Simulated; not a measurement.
Work function of relaxed, unreconstructed slabs of bcc Fe (eV), each level at its own lattice constant:

```
face   atoms in the slab   PBE  r²SCAN
-----  -----------------  ----  ------
(100)                 10  3.91       ?
(110)                  6  4.79    4.86
(211)                 12  4.13    4.07
```

Question: Estimate the withheld value from the difference of r²SCAN and PBE on the other faces.

Answer: Differences: (110) 0.07, (211) -0.06; mean 0.01. For the (100) face: 3.91 + (0.01) = 3.92 eV. The run gives 3.74 eV.

The lowest value belongs to the (100) face at every level.

Measured: (100) 4.75 eV (measured, temperature not stated; as tabulated in Tran et al. (2019), arXiv:1902.07811); (110) 5.12 eV (measured, temperature not stated; as tabulated in Tran et al. (2019), arXiv:1902.07811).

The program's density-functional and Hartree–Fock values are scalar-relativistic unless marked +SOC, with PAW data made under PBE.

The program is a code for electronic structure.
